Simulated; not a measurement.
With HSE06 in a plane-wave PAW code, YN in the rock salt structure (Fm-3m) relaxes to a = 4.882 Å. N has 6 nearest neighbours from 2.44 Å (octahedral); Y has 6 nearest neighbours from 2.44 Å (octahedral).

The Kohn–Sham gap is 1.08 eV (indirect). The valence maximum lies at Γ and the conduction minimum at X (3 equivalent valleys).

The bulk modulus is 172 GPa. Bader charges are N -1.99, Y +1.99 e.

Measured, for comparison: a (Å) 4.877 [temperature not stated; as given in G. Soto, M.G. Moreno-Armenta, A. Reyes-Serrato, Computational Materials Science (2007), arXiv:cond-mat/0703568] against 4.882. The calculation is for a static lattice.

The HSE06 relaxation kept the symmetry of its start. The run is not spin-polarised. The hybrid was solved on a coarse mesh, the path and, where they were found, the r²SCAN edge points; its band edges are the extreme levels among these. Scalar-relativistic: spin–orbit coupling is off unless named, which matters more the heavier the elements.

Potentials: the later of the program's two PAW sets.
